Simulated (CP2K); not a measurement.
# C2H3FO (acetyl fluoride): PM6

Aim: the energy change on altering one bond length of C2H3FO (acetyl fluoride) at PM6, from 2 runs. 

Program for the calculation: CP2K 2026.2.

3 further runs of the same task are left out: 3 set aside as unsound or not needed.

**Experimental background.**

From NIST CCCBDB, for the gas: dipole moment 2.96 D.

The runs below are set against these values where they give the same quantity.

**1. The molecule**

C2H3FO has 7 atoms, charge 0, and is taken as a singlet. As SMILES, `CC(=O)F`. Geometry: relaxed at PBE0-D4/def2-TZVP.

Bond lengths: C1–C2 1.488 Å, C2–O3 1.179 Å, C2–F4 1.351 Å, C1–H5 1.087 Å, C1–H6 1.092 Å, C1–H7 1.092 Å. Angles: C1–C2–O3 129.2°, C1–C2–F4 110.5°, O3–C2–F4 120.2°, C2–C1–H5 109.9°, C2–C1–H6 109.4°, C2–C1–H7 109.4°, H5–C1–H6 110.4°, H5–C1–H7 110.4°, H6–C1–H7 107.3°.

**2. A single-point energy at PM6**

File molecule.inp:

```
&GLOBAL
 PROJECT molecule
 RUN_TYPE ENERGY
 PRINT_LEVEL MEDIUM
&END

&FORCE_EVAL
 METHOD QS
 &DFT
  &QS
   METHOD PM6
   EPS_DEFAULT 1.0E-10
   &SE
    &COULOMB
     CUTOFF [angstrom] 50
     RC_RANGE [angstrom] 0
    &END
    &EXCHANGE
     CUTOFF [angstrom] 50
     RC_RANGE [angstrom] 0
    &END
   &END
  &END
  &POISSON
   PERIODIC NONE
   POISSON_SOLVER ANALYTIC
  &END
  &SCF
   SCF_GUESS ATOMIC
   EPS_SCF 1.0E-07
   MAX_SCF 40
   &OT
    MINIMIZER DIIS
    PRECONDITIONER FULL_SINGLE_INVERSE
   &END
   &OUTER_SCF
    EPS_SCF 1.0E-07
    MAX_SCF 10
   &END
  &END
  &PRINT
   &MOMENTS
    PERIODIC F
    REFERENCE COM
    MAX_MOMENT 1
   &END
   &MO_CUBES
    NLUMO 5
    NHOMO -1
    WRITE_CUBE F
   &END
   &HIRSHFELD OFF
   &END
  &END
 &END
 &SUBSYS
  &CELL
   ABC 15 13.7 15.2
   PERIODIC NONE
  &END
  &COORD
   SCALED T
   C    0.55417933   0.49455584   0.53815855
   C    0.47549933   0.49095000   0.47867039
   O    0.39946467   0.48136314   0.49635526
   F    0.50111267   0.50058358   0.39387961
   H    0.53284667   0.48674927   0.60612039
   H    0.60053533   0.43629380   0.52060526
   H    0.58913933   0.56370620   0.52901184
  &END
 &END
&END
```

The run is started by

```console
$ OMP_NUM_THREADS=1 cp2k.psmp molecule.inp > molecule.out
```

The program printed:

```text
CP2K| version string:                                       CP2K version 2026.2
[...]
 GLOBAL| Method name                                                        CP2K
[...]
 GLOBAL| Run type                                                         ENERGY
[...]
                             - Atoms:                                          7
[...]
                             - Spherical basis functions:                     19
[...]
 Number of electrons:                                                         24
[...]
     1 OT DIIS     0.80E-01    0.0     0.43599375       -33.9701842499 -3.40E+01
[...]
    13 OT DIIS     0.80E-01    0.0     0.00000009       -38.5400470941 -3.81E-12
  *** SCF run converged in    13 steps ***
  Core-core repulsion energy [eV]:                           1523.78218638999169
  Core Hamiltonian energy [eV]:                             -1746.46740586109695
  Two-electron integral energy [eV]:                        -1652.08559171341722
  Electronic energy [eV]:                                   -2572.51020171780556
  Total energy [eV]:                                        -1048.72801532781386
  Atomic reference energy [eV]:                              1044.42975785684030
  Heat of formation [kcal/mol]:                               -99.12017985647218
[...]
 SE_DIPOLE| Moment [Debye]         -2.68067268      -0.14969902      -1.54056912
 SE_DIPOLE| Derivative [a.u.]       0.00000000       0.00000000       0.00000000
 *** WARNING in qs_scf_post_se.F:140 :: Printing of MO cube files not ***
 *** implemented for Semi-Empirical method.                           ***
 ENERGY| Total FORCE_EVAL ( QS ) energy [hartree]            -38.540047094118435
[...]
```

Wall time 0.66 s (1 thread of Arm Neoverse V1, shared host).

**3. The distorted shape, same level**

File calc.inp:

```
&global
 project calc
 run_type ENERGY
 print_level MEDIUM
&end

&force_eval
 method Quickstep
 &dft
  charge 0
  multiplicity 1
  &qs
   method PM6
   eps_default 1.0E-10
   &se
    &coulomb
     cutoff [angstrom] 50
     rc_range [angstrom] 0
    &end
    &exchange
     cutoff [angstrom] 50
     rc_range [angstrom] 0
    &end
   &end
  &end
  &poisson
   periodic NONE
   poisson_solver ANALYTIC
  &end
  &scf
   scf_guess ATOMIC
   eps_scf 1.0E-07
   max_scf 40
   &ot ON
    minimizer DIIS
    preconditioner FULL_SINGLE_INVERSE
   &end
   &outer_scf
    eps_scf 1.0E-07
    max_scf 10
   &end
  &end
  &print
   &moments
    periodic F
    reference COM
    max_moment 1
   &end
   &mo_cubes
    nlumo 5
    nhomo -1
    write_cube F
   &end
   &hirshfeld OFF
   &end
  &end
 &end
 &subsys
  &cell
   abc [angstrom] 15.2 14 15.2
   periodic NONE
  &end
  &coord
   SCALED T
   C    0.54660454   0.50322454   0.53815855
   C    0.46895980   0.49969596   0.47867039
   O    0.39392559   0.49031454   0.49635526
   F    0.49423612   0.50912311   0.39387961
   H    0.52555257   0.49558525   0.60612039
   H    0.60607441   0.42910689   0.51533928
   H    0.58110454   0.57089311   0.52901184
  &end
 &end
&end
```

The run is started by

```console
$ OMP_NUM_THREADS=1 cp2k.psmp -i calc.inp -o calc.out
```

The program printed:

```text
CP2K| version string:                                       CP2K version 2026.2
[...]
 GLOBAL| Method name                                                        CP2K
[...]
 GLOBAL| Run type                                                         ENERGY
[...]
                             - Atoms:                                          7
[...]
                             - Spherical basis functions:                     19
[...]
 Number of electrons:                                                         24
[...]
     1 OT DIIS     0.80E-01    0.0     0.43489503       -34.0400299022 -3.40E+01
[...]
    12 OT DIIS     0.80E-01    0.0     0.00000010       -38.5052063612 -1.29E-12
  *** SCF run converged in    12 steps ***
  Core-core repulsion energy [eV]:                           1507.80241922525556
  Core Hamiltonian energy [eV]:                             -1744.54323691412787
  Two-electron integral energy [eV]:                        -1622.07826616348211
  Electronic energy [eV]:                                   -2555.58236999586916
  Total energy [eV]:                                        -1047.77995077061337
  Atomic reference energy [eV]:                              1044.42975785684030
  Heat of formation [kcal/mol]:                               -77.25729005523122
[...]
 SE_DIPOLE| Moment [Debye]         -3.10064218       0.25552824      -1.47410909
 SE_DIPOLE| Derivative [a.u.]       0.00000000       0.00000000       0.00000000
 *** WARNING in qs_scf_post_se.F:140 :: Printing of MO cube files not ***
 *** implemented for Semi-Empirical method.                           ***
 ENERGY| Total FORCE_EVAL ( QS ) energy [hartree]            -38.505206361203193
[...]
```

It took 0.64 s on 1 thread of Arm Neoverse V1, shared host.

**4. What came out**

Level: PM6.

```
                                                         quantity           value
                                        first shape: total energy    -38.54005 Eh
                                       first shape: dipole moment          3.10 D
                                   first shape: heat of formation  -99.1 kcal/mol
                                    distorted shape: total energy    -38.50521 Eh
                                   distorted shape: dipole moment          3.44 D
                               distorted shape: heat of formation  -77.3 kcal/mol
energy change with the C1–H6 bond stretched from 1.092 to 1.419 Å        0.948 eV
```

What this shows: With the C1–H6 bond stretched from 1.092 to 1.419 Å the energy rises by 0.95 eV (21.9 kcal/mol). The first shape isn't relaxed at this level, so the change isn't measured from a minimum. Experiment gives 2.96 D for the dipole moment (NIST CCCBDB), so the computed value is 0.14 D (5 %) too high.
